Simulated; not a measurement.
# BH2+ (singlet): PBE0, B3LYP, r2SCANh over a scan of the distance B1–H2, aug-cc-pVTZ, part 2 of 3

Gaussian basis; aug-cc-pVTZ, all electrons in the functionals. The steps go on from the part before.

## 12. PBE0, 4.099 Å

Input file in.yaml:

```yaml
crystal:
  periodic: [false, false, false]
  atoms:
    - {symbol: B, position_ang: [0.000000, 0.000000, 0.973273]}
    - {symbol: H, position_ang: [0.000000, 0.000000, -3.125727]}
    - {symbol: H, position_ang: [0.000000, 0.000000, 2.152454]}
basis:
  gaussian: {orbitals: aug-cc-pVTZ}
total_charge: 1
magnetization: {spin_polarized: true, initial_magnetization: 0}
hamiltonian: {xc: {name: PBE0}}
output: {forces: true, orbitals: {seedname: orbitals}}
```

Command:

```bash
dft run in.yaml --threads 1 --pin off --events-out ev --progress --plain --max-ram 2393MiB
```

The log of the run, shortened:

```text
Functional definition: PBE0
  name "PBE0"
  cite "Adamo & Barone, J. Chem. Phys. 110, 6158 (1999) doi:10.1063/1.478522"
  cite "Perdew, Burke & Ernzerhof, Phys. Rev. Lett. 77, 3865 (1996) doi:10.1103/PhysRevLett.77.3865"
  parent pbe
[...]
363 factors; their error is unknown
[...]
mean field -691.23797093 eV, -25.4025268939 hartree, gradient 2.3e-5 eV, S^2 0.888474; 3 other end points of the search recorded, 0 dependent functions left out
[...]
reference -691.23800333 eV, -25.4025280846 hartree; 3, 3 occupied and 89, 89 virtual orbitals, 363 factors
Total energy: -691.23800333 eV, -25.4025280846 hartree
Atom 0 at     0.000000     0.000000     0.973273 Å, force    -0.000000    -0.000000    -0.779283 eV/Å
Atom 1 at     0.000000     0.000000    -3.125727 Å, force     0.000000     0.000000     0.075461 eV/Å
Atom 2 at     0.000000     0.000000     2.152454 Å, force     0.000000    -0.000000     0.703822 eV/Å
Dipole moment:     0.000000    -0.000000     0.140934 e Å
```

Run time: 2.9 s. Hardware: 1 thread of Arm Neoverse V2, shared host.

From the report: ⟨S²⟩ of the determinant 0.888 (pure singlet: 0.00). The determinant is far from a pure spin state, so its energy mixes those of several spin states (harmless only where they are near-degenerate, as at dissociation).

From 1.179 Å: +486.4 kJ/mol.

## 13. B3LYP, 0.961 Å

Input file in.yaml:

```yaml
crystal:
  periodic: [false, false, false]
  atoms:
    - {symbol: B, position_ang: [0.000000, 0.000000, -0.072727]}
    - {symbol: H, position_ang: [0.000000, 0.000000, -1.033727]}
    - {symbol: H, position_ang: [0.000000, 0.000000, 1.106454]}
basis:
  gaussian: {orbitals: aug-cc-pVTZ}
total_charge: 1
hamiltonian: {xc: {name: B3LYP}}
```

Launched as before.

The log of the run, shortened:

```text
Functional definition: B3LYP
  name "B3LYP"
  cite "Stephens, Devlin, Chabalowski & Frisch, J. Phys. Chem. 98, 11623 (1994) doi:10.1021/j100096a001"
  cite "Becke, Phys. Rev. A 38, 3098 (1988) doi:10.1103/PhysRevA.38.3098"
  cite "Lee, Yang & Parr, Phys. Rev. B 37, 785 (1988) doi:10.1103/PhysRevB.37.785"
  cite "Vosko, Wilk & Nusair, Can. J. Phys. 58, 1200 (1980) doi:10.1139/p80-159"
[...]
363 factors; their error is unknown
[...]
mean field -696.81370596 eV, -25.6074313768 hartree, gradient 2.3e-5 eV, S^2 0.000000; 0 other end points of the search recorded, 0 dependent functions left out
reference -696.81384546 eV, -25.6074365034 hartree; 3, 3 occupied and 89, 89 virtual orbitals, 363 factors
Total energy: -696.81384546 eV, -25.6074365034 hartree
```

Wall time 0.57 s (1 thread of Arm Neoverse V2, shared host).

## 14. B3LYP, 1.070 Å

Input file in.yaml:

```yaml
crystal:
  periodic: [false, false, false]
  atoms:
    - {symbol: B, position_ang: [0.000000, 0.000000, -0.036394]}
    - {symbol: H, position_ang: [0.000000, 0.000000, -1.106394]}
    - {symbol: H, position_ang: [0.000000, 0.000000, 1.142787]}
basis:
  gaussian: {orbitals: aug-cc-pVTZ}
total_charge: 1
hamiltonian: {xc: {name: B3LYP}}
```

The command is unchanged.

The log of the run, shortened:

```text
Functional definition: B3LYP
  name "B3LYP"
  cite "Stephens, Devlin, Chabalowski & Frisch, J. Phys. Chem. 98, 11623 (1994) doi:10.1021/j100096a001"
  cite "Becke, Phys. Rev. A 38, 3098 (1988) doi:10.1103/PhysRevA.38.3098"
  cite "Lee, Yang & Parr, Phys. Rev. B 37, 785 (1988) doi:10.1103/PhysRevB.37.785"
  cite "Vosko, Wilk & Nusair, Can. J. Phys. 58, 1200 (1980) doi:10.1139/p80-159"
[...]
363 factors; their error is unknown
[...]
mean field -697.52562973 eV, -25.6335940927 hartree, gradient 5.6e-5 eV, S^2 0.000000; 0 other end points of the search recorded, 0 dependent functions left out
reference -697.52577018 eV, -25.6335992540 hartree; 3, 3 occupied and 89, 89 virtual orbitals, 363 factors
Total energy: -697.52577018 eV, -25.6335992540 hartree
```

Wall time 0.6 s (1 thread of Arm Neoverse V2, shared host).

## 15. B3LYP, 1.179 Å

Input file in.yaml:

```yaml
crystal:
  periodic: [false, false, false]
  atoms:
    - {symbol: B, position_ang: [0.000000, 0.000000, 0.000000]}
    - {symbol: H, position_ang: [0.000000, 0.000000, -1.179181]}
    - {symbol: H, position_ang: [0.000000, 0.000000, 1.179181]}
basis:
  gaussian: {orbitals: aug-cc-pVTZ}
total_charge: 1
hamiltonian: {xc: {name: B3LYP}}
```

Same command.

The log of the run, shortened:

```text
Functional definition: B3LYP
  name "B3LYP"
  cite "Stephens, Devlin, Chabalowski & Frisch, J. Phys. Chem. 98, 11623 (1994) doi:10.1021/j100096a001"
  cite "Becke, Phys. Rev. A 38, 3098 (1988) doi:10.1103/PhysRevA.38.3098"
  cite "Lee, Yang & Parr, Phys. Rev. B 37, 785 (1988) doi:10.1103/PhysRevB.37.785"
  cite "Vosko, Wilk & Nusair, Can. J. Phys. 58, 1200 (1980) doi:10.1139/p80-159"
[...]
363 factors; their error is unknown
[...]
mean field -697.69610316 eV, -25.6398588757 hartree, gradient 3.0e-5 eV, S^2 0.000000; 0 other end points of the search recorded, 0 dependent functions left out
reference -697.69624590 eV, -25.6398641213 hartree; 3, 3 occupied and 89, 89 virtual orbitals, 363 factors
Total energy: -697.69624590 eV, -25.6398641213 hartree
```

Run time: 0.57 s. Hardware: 1 thread of Arm Neoverse V2, shared host.

## 16. B3LYP, 1.273 Å

Input file in.yaml:

```yaml
crystal:
  periodic: [false, false, false]
  atoms:
    - {symbol: B, position_ang: [0.000000, 0.000000, 0.031273]}
    - {symbol: H, position_ang: [0.000000, 0.000000, -1.241727]}
    - {symbol: H, position_ang: [0.000000, 0.000000, 1.210454]}
basis:
  gaussian: {orbitals: aug-cc-pVTZ}
total_charge: 1
hamiltonian: {xc: {name: B3LYP}}
```

Launched as before.

The log of the run, shortened:

```text
Functional definition: B3LYP
  name "B3LYP"
  cite "Stephens, Devlin, Chabalowski & Frisch, J. Phys. Chem. 98, 11623 (1994) doi:10.1021/j100096a001"
  cite "Becke, Phys. Rev. A 38, 3098 (1988) doi:10.1103/PhysRevA.38.3098"
  cite "Lee, Yang & Parr, Phys. Rev. B 37, 785 (1988) doi:10.1103/PhysRevB.37.785"
  cite "Vosko, Wilk & Nusair, Can. J. Phys. 58, 1200 (1980) doi:10.1139/p80-159"
[...]
363 factors; their error is unknown
[...]
mean field -697.58269031 eV, -25.6356910304 hartree, gradient 2.8e-5 eV, S^2 0.000000; 0 other end points of the search recorded, 0 dependent functions left out
reference -697.58283626 eV, -25.6356963939 hartree; 3, 3 occupied and 89, 89 virtual orbitals, 363 factors
Total energy: -697.58283626 eV, -25.6356963939 hartree
```

Run time: 0.57 s. Hardware: 1 thread of Arm Neoverse V2, shared host.

From 1.179 Å: +10.9 kJ/mol.

## 17. B3LYP, 1.449 Å

Input file in.yaml:

```yaml
crystal:
  periodic: [false, false, false]
  atoms:
    - {symbol: B, position_ang: [0.000000, 0.000000, 0.089940]}
    - {symbol: H, position_ang: [0.000000, 0.000000, -1.359060]}
    - {symbol: H, position_ang: [0.000000, 0.000000, 1.269121]}
basis:
  gaussian: {orbitals: aug-cc-pVTZ}
total_charge: 1
hamiltonian: {xc: {name: B3LYP}}
```

Same command.

The log of the run, shortened:

```text
Functional definition: B3LYP
  name "B3LYP"
  cite "Stephens, Devlin, Chabalowski & Frisch, J. Phys. Chem. 98, 11623 (1994) doi:10.1021/j100096a001"
  cite "Becke, Phys. Rev. A 38, 3098 (1988) doi:10.1103/PhysRevA.38.3098"
  cite "Lee, Yang & Parr, Phys. Rev. B 37, 785 (1988) doi:10.1103/PhysRevB.37.785"
  cite "Vosko, Wilk & Nusair, Can. J. Phys. 58, 1200 (1980) doi:10.1139/p80-159"
[...]
363 factors; their error is unknown
[...]
mean field -697.02808897 eV, -25.6153098072 hartree, gradient 1.7e-5 eV, S^2 0.000000; 0 other end points of the search recorded, 0 dependent functions left out
reference -697.02824065 eV, -25.6153153813 hartree; 3, 3 occupied and 89, 89 virtual orbitals, 363 factors
Total energy: -697.02824065 eV, -25.6153153813 hartree
```

Run time: 0.57 s. Hardware: 1 thread of Arm Neoverse V2, shared host.

From 1.179 Å: +64.5 kJ/mol.

## 18. B3LYP, 1.609 Å

Input file in.yaml:

```yaml
crystal:
  periodic: [false, false, false]
  atoms:
    - {symbol: B, position_ang: [0.000000, 0.000000, 0.143273]}
    - {symbol: H, position_ang: [0.000000, 0.000000, -1.465727]}
    - {symbol: H, position_ang: [0.000000, 0.000000, 1.322454]}
basis:
  gaussian: {orbitals: aug-cc-pVTZ}
total_charge: 1
hamiltonian: {xc: {name: B3LYP}}
```

Launched as before.

The log of the run, shortened:

```text
Functional definition: B3LYP
  name "B3LYP"
  cite "Stephens, Devlin, Chabalowski & Frisch, J. Phys. Chem. 98, 11623 (1994) doi:10.1021/j100096a001"
  cite "Becke, Phys. Rev. A 38, 3098 (1988) doi:10.1103/PhysRevA.38.3098"
  cite "Lee, Yang & Parr, Phys. Rev. B 37, 785 (1988) doi:10.1103/PhysRevB.37.785"
  cite "Vosko, Wilk & Nusair, Can. J. Phys. 58, 1200 (1980) doi:10.1139/p80-159"
[...]
363 factors; their error is unknown
[...]
mean field -696.35710620 eV, -25.5906516452 hartree, gradient 5.6e-6 eV, S^2 0.000000; 0 other end points of the search recorded, 0 dependent functions left out
reference -696.35726195 eV, -25.5906573686 hartree; 3, 3 occupied and 89, 89 virtual orbitals, 363 factors
Total energy: -696.35726195 eV, -25.5906573686 hartree
```

Run time: 0.6 s. Hardware: 1 thread of Arm Neoverse V2, shared host.

From 1.179 Å: +129.2 kJ/mol.

## 19. B3LYP, 1.850 Å

Input file in.yaml:

```yaml
crystal:
  periodic: [false, false, false]
  atoms:
    - {symbol: B, position_ang: [0.000000, 0.000000, 0.223606]}
    - {symbol: H, position_ang: [0.000000, 0.000000, -1.626394]}
    - {symbol: H, position_ang: [0.000000, 0.000000, 1.402787]}
basis:
  gaussian: {orbitals: aug-cc-pVTZ}
total_charge: 1
magnetization: {spin_polarized: true, initial_magnetization: 0}
hamiltonian: {xc: {name: B3LYP}}
```

Launched as before.

The log of the run, shortened:

```text
Functional definition: B3LYP
  name "B3LYP"
  cite "Stephens, Devlin, Chabalowski & Frisch, J. Phys. Chem. 98, 11623 (1994) doi:10.1021/j100096a001"
  cite "Becke, Phys. Rev. A 38, 3098 (1988) doi:10.1103/PhysRevA.38.3098"
  cite "Lee, Yang & Parr, Phys. Rev. B 37, 785 (1988) doi:10.1103/PhysRevB.37.785"
  cite "Vosko, Wilk & Nusair, Can. J. Phys. 58, 1200 (1980) doi:10.1139/p80-159"
[...]
363 factors; their error is unknown
[...]
mean field -695.31185607 eV, -25.5522394113 hartree, gradient 8.6e-5 eV, S^2 0.000000; 0 other end points of the search recorded, 0 dependent functions left out
reference -695.31201864 eV, -25.5522453856 hartree; 3, 3 occupied and 89, 89 virtual orbitals, 363 factors
Total energy: -695.31201864 eV, -25.5522453856 hartree
```

Wall time 1.5 s (1 thread of Arm Neoverse V2, shared host).

From the report: ⟨S²⟩ of the determinant 0.000 (pure singlet: 0.00).

From 1.179 Å: +230.0 kJ/mol.

## 20. B3LYP, 2.208 Å

Input file in.yaml:

```yaml
crystal:
  periodic: [false, false, false]
  atoms:
    - {symbol: B, position_ang: [0.000000, 0.000000, 0.342940]}
    - {symbol: H, position_ang: [0.000000, 0.000000, -1.865060]}
    - {symbol: H, position_ang: [0.000000, 0.000000, 1.522121]}
basis:
  gaussian: {orbitals: aug-cc-pVTZ}
total_charge: 1
magnetization: {spin_polarized: true, initial_magnetization: 0}
hamiltonian: {xc: {name: B3LYP}}
```

The command is unchanged.

The log of the run, shortened:

```text
Functional definition: B3LYP
  name "B3LYP"
  cite "Stephens, Devlin, Chabalowski & Frisch, J. Phys. Chem. 98, 11623 (1994) doi:10.1021/j100096a001"
  cite "Becke, Phys. Rev. A 38, 3098 (1988) doi:10.1103/PhysRevA.38.3098"
  cite "Lee, Yang & Parr, Phys. Rev. B 37, 785 (1988) doi:10.1103/PhysRevB.37.785"
  cite "Vosko, Wilk & Nusair, Can. J. Phys. 58, 1200 (1980) doi:10.1139/p80-159"
[...]
363 factors; their error is unknown
[...]
mean field -693.99291065 eV, -25.5037690610 hartree, gradient 2.9e-5 eV, S^2 0.140849; 3 other end points of the search recorded, 0 dependent functions left out
reference -693.99308393 eV, -25.5037754291 hartree; 3, 3 occupied and 89, 89 virtual orbitals, 363 factors
Total energy: -693.99308393 eV, -25.5037754291 hartree
```

Run time: 2.6 s. Hardware: 1 thread of Arm Neoverse V2, shared host.

From the report: ⟨S²⟩ of the determinant 0.141 (pure singlet: 0.00).

From 1.179 Å: +357.3 kJ/mol.

## 21. B3LYP, 2.629 Å

Input file in.yaml:

```yaml
crystal:
  periodic: [false, false, false]
  atoms:
    - {symbol: B, position_ang: [0.000000, 0.000000, 0.483273]}
    - {symbol: H, position_ang: [0.000000, 0.000000, -2.145727]}
    - {symbol: H, position_ang: [0.000000, 0.000000, 1.662454]}
basis:
  gaussian: {orbitals: aug-cc-pVTZ}
total_charge: 1
magnetization: {spin_polarized: true, initial_magnetization: 0}
hamiltonian: {xc: {name: B3LYP}}
```

Same command.

The log of the run, shortened:

```text
Functional definition: B3LYP
  name "B3LYP"
  cite "Stephens, Devlin, Chabalowski & Frisch, J. Phys. Chem. 98, 11623 (1994) doi:10.1021/j100096a001"
  cite "Becke, Phys. Rev. A 38, 3098 (1988) doi:10.1103/PhysRevA.38.3098"
  cite "Lee, Yang & Parr, Phys. Rev. B 37, 785 (1988) doi:10.1103/PhysRevB.37.785"
  cite "Vosko, Wilk & Nusair, Can. J. Phys. 58, 1200 (1980) doi:10.1139/p80-159"
[...]
363 factors; their error is unknown
[...]
mean field -693.20041858 eV, -25.4746455148 hartree, gradient 2.4e-5 eV, S^2 0.562382; 3 other end points of the search recorded, 0 dependent functions left out
reference -693.20060341 eV, -25.4746523070 hartree; 3, 3 occupied and 89, 89 virtual orbitals, 363 factors
Total energy: -693.20060341 eV, -25.4746523070 hartree
```

Run time: 2.6 s. Hardware: 1 thread of Arm Neoverse V2, shared host.

From the report: ⟨S²⟩ of the determinant 0.562 (pure singlet: 0.00). The determinant is far from a pure spin state, so its energy mixes those of several spin states (harmless only where they are near-degenerate, as at dissociation).

From 1.179 Å: +433.8 kJ/mol.

## 22. B3LYP, 3.261 Å

Input file in.yaml:

```yaml
crystal:
  periodic: [false, false, false]
  atoms:
    - {symbol: B, position_ang: [0.000000, 0.000000, 0.693940]}
    - {symbol: H, position_ang: [0.000000, 0.000000, -2.567060]}
    - {symbol: H, position_ang: [0.000000, 0.000000, 1.873121]}
basis:
  gaussian: {orbitals: aug-cc-pVTZ}
total_charge: 1
magnetization: {spin_polarized: true, initial_magnetization: 0}
hamiltonian: {xc: {name: B3LYP}}
```

Same command.

The log of the run, shortened:

```text
Functional definition: B3LYP
  name "B3LYP"
  cite "Stephens, Devlin, Chabalowski & Frisch, J. Phys. Chem. 98, 11623 (1994) doi:10.1021/j100096a001"
  cite "Becke, Phys. Rev. A 38, 3098 (1988) doi:10.1103/PhysRevA.38.3098"
  cite "Lee, Yang & Parr, Phys. Rev. B 37, 785 (1988) doi:10.1103/PhysRevB.37.785"
  cite "Vosko, Wilk & Nusair, Can. J. Phys. 58, 1200 (1980) doi:10.1139/p80-159"
[...]
363 factors; their error is unknown
[...]
mean field -692.76949621 eV, -25.4588094095 hartree, gradient 2.0e-5 eV, S^2 0.772768; 3 other end points of the search recorded, 0 dependent functions left out
reference -692.76970061 eV, -25.4588169212 hartree; 3, 3 occupied and 89, 89 virtual orbitals, 363 factors
Total energy: -692.76970061 eV, -25.4588169212 hartree
```

Wall time 2.5 s (1 thread of Arm Neoverse V2, shared host).

From the report: ⟨S²⟩ of the determinant 0.773 (pure singlet: 0.00). The determinant is far from a pure spin state, so its energy mixes those of several spin states (harmless only where they are near-degenerate, as at dissociation).

From 1.179 Å: +475.3 kJ/mol.

## 23. B3LYP, 4.099 Å

Input file in.yaml:

```yaml
crystal:
  periodic: [false, false, false]
  atoms:
    - {symbol: B, position_ang: [0.000000, 0.000000, 0.973273]}
    - {symbol: H, position_ang: [0.000000, 0.000000, -3.125727]}
    - {symbol: H, position_ang: [0.000000, 0.000000, 2.152454]}
basis:
  gaussian: {orbitals: aug-cc-pVTZ}
total_charge: 1
magnetization: {spin_polarized: true, initial_magnetization: 0}
hamiltonian: {xc: {name: B3LYP}}
```

The command is unchanged.

The log of the run, shortened:

```text
Functional definition: B3LYP
  name "B3LYP"
  cite "Stephens, Devlin, Chabalowski & Frisch, J. Phys. Chem. 98, 11623 (1994) doi:10.1021/j100096a001"
  cite "Becke, Phys. Rev. A 38, 3098 (1988) doi:10.1103/PhysRevA.38.3098"
  cite "Lee, Yang & Parr, Phys. Rev. B 37, 785 (1988) doi:10.1103/PhysRevB.37.785"
  cite "Vosko, Wilk & Nusair, Can. J. Phys. 58, 1200 (1980) doi:10.1139/p80-159"
[...]
363 factors; their error is unknown
[...]
mean field -692.60776868 eV, -25.4528660324 hartree, gradient 1.5e-5 eV, S^2 0.829326; 3 other end points of the search recorded, 0 dependent functions left out
reference -692.60799836 eV, -25.4528744732 hartree; 3, 3 occupied and 89, 89 virtual orbitals, 363 factors
Total energy: -692.60799836 eV, -25.4528744732 hartree
```

Wall time 2.6 s (1 thread of Arm Neoverse V2, shared host).

From the report: ⟨S²⟩ of the determinant 0.829 (pure singlet: 0.00). The determinant is far from a pure spin state, so its energy mixes those of several spin states (harmless only where they are near-degenerate, as at dissociation).

From 1.179 Å: +490.9 kJ/mol.

## 24. r2SCANh, 0.961 Å

Input file in.yaml:

```yaml
crystal:
  periodic: [false, false, false]
  atoms:
    - {symbol: B, position_ang: [0.000000, 0.000000, -0.072727]}
    - {symbol: H, position_ang: [0.000000, 0.000000, -1.033727]}
    - {symbol: H, position_ang: [0.000000, 0.000000, 1.106454]}
basis:
  gaussian: {orbitals: aug-cc-pVTZ}
total_charge: 1
hamiltonian: {xc: {name: r2SCANh}}
```

The command is unchanged.

The log of the run, shortened:

```text
Functional definition: r2SCANh
  name "r2SCANh"
  cite "Bursch, Neugebauer, Ehlert & Grimme, J. Chem. Phys. 156, 134105 (2022) doi:10.1063/5.0086040"
  cite "Furness, Kaplan, Ning, Perdew & Sun, J. Phys. Chem. Lett. 11, 8208 (2020) doi:10.1021/acs.jpclett.0c02405"
  cite "Furness, Kaplan, Ning, Perdew & Sun, J. Phys. Chem. Lett. 11, 9248 (2020) doi:10.1021/acs.jpclett.0c03077"
  parent r2scan
[...]
363 factors; their error is unknown
[...]
mean field -695.88705030 eV, -25.5733774094 hartree, gradient 1.1e-5 eV, S^2 0.000000; 0 other end points of the search recorded, 0 dependent functions left out
reference -695.88705549 eV, -25.5733776001 hartree; 3, 3 occupied and 89, 89 virtual orbitals, 363 factors
Total energy: -695.88705549 eV, -25.5733776001 hartree
```

Wall time 1 s (1 thread of Arm Neoverse V2, shared host).

## 25. r2SCANh, 1.070 Å

Input file in.yaml:

```yaml
crystal:
  periodic: [false, false, false]
  atoms:
    - {symbol: B, position_ang: [0.000000, 0.000000, -0.036394]}
    - {symbol: H, position_ang: [0.000000, 0.000000, -1.106394]}
    - {symbol: H, position_ang: [0.000000, 0.000000, 1.142787]}
basis:
  gaussian: {orbitals: aug-cc-pVTZ}
total_charge: 1
hamiltonian: {xc: {name: r2SCANh}}
```

The command is unchanged.

The log of the run, shortened:

```text
Functional definition: r2SCANh
  name "r2SCANh"
  cite "Bursch, Neugebauer, Ehlert & Grimme, J. Chem. Phys. 156, 134105 (2022) doi:10.1063/5.0086040"
  cite "Furness, Kaplan, Ning, Perdew & Sun, J. Phys. Chem. Lett. 11, 8208 (2020) doi:10.1021/acs.jpclett.0c02405"
  cite "Furness, Kaplan, Ning, Perdew & Sun, J. Phys. Chem. Lett. 11, 9248 (2020) doi:10.1021/acs.jpclett.0c03077"
  parent r2scan
[...]
363 factors; their error is unknown
[...]
mean field -696.61127483 eV, -25.5999921698 hartree, gradient 9.6e-6 eV, S^2 0.000000; 0 other end points of the search recorded, 0 dependent functions left out
reference -696.61128015 eV, -25.5999923654 hartree; 3, 3 occupied and 89, 89 virtual orbitals, 363 factors
Total energy: -696.61128015 eV, -25.5999923654 hartree
```

Run time: 0.93 s. Hardware: 1 thread of Arm Neoverse V2, shared host.

## 26. r2SCANh, 1.179 Å

Input file in.yaml:

```yaml
crystal:
  periodic: [false, false, false]
  atoms:
    - {symbol: B, position_ang: [0.000000, 0.000000, 0.000000]}
    - {symbol: H, position_ang: [0.000000, 0.000000, -1.179181]}
    - {symbol: H, position_ang: [0.000000, 0.000000, 1.179181]}
basis:
  gaussian: {orbitals: aug-cc-pVTZ}
total_charge: 1
hamiltonian: {xc: {name: r2SCANh}}
```

The command is unchanged.

The log of the run, shortened:

```text
Functional definition: r2SCANh
  name "r2SCANh"
  cite "Bursch, Neugebauer, Ehlert & Grimme, J. Chem. Phys. 156, 134105 (2022) doi:10.1063/5.0086040"
  cite "Furness, Kaplan, Ning, Perdew & Sun, J. Phys. Chem. Lett. 11, 8208 (2020) doi:10.1021/acs.jpclett.0c02405"
  cite "Furness, Kaplan, Ning, Perdew & Sun, J. Phys. Chem. Lett. 11, 9248 (2020) doi:10.1021/acs.jpclett.0c03077"
  parent r2scan
[...]
363 factors; their error is unknown
[...]
mean field -696.78839894 eV, -25.6065013610 hartree, gradient 7.2e-6 eV, S^2 0.000000; 0 other end points of the search recorded, 0 dependent functions left out
reference -696.78840443 eV, -25.6065015626 hartree; 3, 3 occupied and 89, 89 virtual orbitals, 363 factors
Total energy: -696.78840443 eV, -25.6065015626 hartree
```

Run time: 0.97 s. Hardware: 1 thread of Arm Neoverse V2, shared host.

## 27. r2SCANh, 1.273 Å

Input file in.yaml:

```yaml
crystal:
  periodic: [false, false, false]
  atoms:
    - {symbol: B, position_ang: [0.000000, 0.000000, 0.031273]}
    - {symbol: H, position_ang: [0.000000, 0.000000, -1.241727]}
    - {symbol: H, position_ang: [0.000000, 0.000000, 1.210454]}
basis:
  gaussian: {orbitals: aug-cc-pVTZ}
total_charge: 1
hamiltonian: {xc: {name: r2SCANh}}
```

The command is unchanged.

The log of the run, shortened:

```text
Functional definition: r2SCANh
  name "r2SCANh"
  cite "Bursch, Neugebauer, Ehlert & Grimme, J. Chem. Phys. 156, 134105 (2022) doi:10.1063/5.0086040"
  cite "Furness, Kaplan, Ning, Perdew & Sun, J. Phys. Chem. Lett. 11, 8208 (2020) doi:10.1021/acs.jpclett.0c02405"
  cite "Furness, Kaplan, Ning, Perdew & Sun, J. Phys. Chem. Lett. 11, 9248 (2020) doi:10.1021/acs.jpclett.0c03077"
  parent r2scan
[...]
363 factors; their error is unknown
[...]
mean field -696.67711967 eV, -25.6024119230 hartree, gradient 1.5e-5 eV, S^2 0.000000; 0 other end points of the search recorded, 0 dependent functions left out
reference -696.67712531 eV, -25.6024121304 hartree; 3, 3 occupied and 89, 89 virtual orbitals, 363 factors
Total energy: -696.67712531 eV, -25.6024121304 hartree
```

It took 0.93 s on 1 thread of Arm Neoverse V2, shared host.

From 1.179 Å: +10.7 kJ/mol.

[end of part 2 of 3]
